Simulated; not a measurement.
Q: Ag$_{2}$O in space group Pn-3m (No. 224; Ag on 4c, O on 2a) is relaxed with PBE (plane waves, PAW). What lattice parameters of the conventional cell result?

A: a = 4.812 Å.

Q: Is it a metal or does it have a gap at this level?

A: No gap at this level.

Measured, for comparison: gap (eV) 1.20 [photoconductivity; temperature not stated; as given in Jiangang He, Cesare Franchini, Journal of Physics Condensed Matter (2017), arXiv:1706.08159] against 0.00 (no spin–orbit coupling); a (Å) 4.745 [0 K or low temperature; 15 K; as given in M. K. Gupta, R. Mittal, S. L. Chaplot et al., Journal of Applied Physics (2014), arXiv:1311.4701] against 4.812. The calculation is for a static lattice.

The cell was relaxed with PBE under the symmetry of its start. The run is not spin-polarised. Spin–orbit coupling is left out wherever it is not named.

Potentials: the later of the program's two PAW sets.
